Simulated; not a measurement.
According to the unnamed program at the LDA level (PAW), Mg₂Si in the fluorite or antifluorite type structure (Fm-3m) relaxes to a = 6.260 Å. Si has 8 nearest neighbours from 2.71 Å (cubic); Mg has 4 nearest neighbours from 2.71 Å (tetrahedral). Against the elements it lies at -0.17 eV/atom, with no fitted shifts.

The Kohn–Sham gap is 0.11 eV (indirect). The valence maximum lies at Γ and the conduction minimum at X (3 equivalent valleys). The electron mass is 0.19, 0.19, 0.58 mₑ (principal values).

The bulk modulus is 59.0 GPa. The relaxed-ion elastic constants in GPa are C11 = 124, C12 = 26.6, C44 = 49.0. The elastic constants imply a Debye temperature near 582 K. The phonon dispersion is stable (no imaginary branch). Without the LO–TO term the highest mode at Γ lies at 287 cm⁻¹.

Measured, for comparison: gap (eV) 0.77 [indirect, Γ–X; temperature not stated; as given in Byungki Ryu, Sungjin Park, Eun-Ae Choi et al., Journal of the Korean Physical Society (2019), arXiv:1905.06140] against 0.11; B₀ (GPa) 55.0 [temperature not stated; sources disagree; as given in M. Råsander, M. A. Moram, The Journal of Chemical Physics (2015), arXiv:1505.02379] against 59.0; C11 (GPa) 121 [temperature not stated; as given in M. Råsander, M. A. Moram, The Journal of Chemical Physics (2015), arXiv:1505.02379] against 124. The calculation is for a static lattice.

The LDA relaxation kept the symmetry of its start. The references are the lowest solids computed at this level, not always the standard phases.

Potentials: the later of the program's two PAW sets.
